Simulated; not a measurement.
CuAu (L1₀ or tetragonal B2, space group No. 123), PBE (plane waves, PAW), all energies at zero smearing, with the estimated change up to a 700 eV cutoff added, with one set of potentials and settings (totals compare only within such a set). Cell of 2 atoms (1 Au, 1 Cu): -19774.613 eV.

```tsv
element	reference phase	E (eV/atom)
Au	Fm-3m, 1 atoms in the cell	-13149.3277
Cu	Fm-3m, 1 atoms in the cell	-6625.1757
```

Formation energy per atom, worked out: (-19774.613 − 1×(-13149.3277) − 1×(-6625.1757))/2 = -0.055 eV/atom (-5 kJ per mol of atoms), at 0 K, without zero-point energy or fitted corrections.

Measured, for comparison: ΔH_f (eV/atom) -0.09 [room temperature; 320 K; as given in Niraj K. Nepal, Santosh Adhikari, Jefferson E. Bates et al., Physical review. B. (2019), arXiv:1905.09348] against -0.05. The calculation is for a static lattice.

Space group P4/mmm (L1₀ or tetragonal B2). The cell was relaxed with PBE under the symmetry of its start; of distortions, only those at the zone centre were tested. The run is not spin-polarised. The references are the lowest solids computed at this level, not always the standard phases. Scalar-relativistic: spin–orbit coupling is off unless named, which matters more the heavier the elements.

Potentials: the later of the program's two PAW sets.
